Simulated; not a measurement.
According to the unnamed program at the PBEsol level (PAW), Ta in the bcc (W type) structure (Im-3m) relaxes to a = 3.281 Å.

Electronic character: metallic (no gap).

Measured, for comparison: a (Å) 3.299 [static lattice; 0 K; as given in Daniel Mejia-Rodriguez, S. B. Trickey, Physical review. B. (2018), arXiv:1807.09216] against 3.281. The calculation is for a static lattice.

The cell was relaxed with PBEsol under the symmetry of its start. No spin polarisation was allowed. Spin–orbit coupling is left out wherever it is not named.

Potentials: the earlier of the program's two PAW sets. The files were generated under PBE; for other functionals the program regenerates the frozen cores, and for LDA and PBEsol the local potential too.
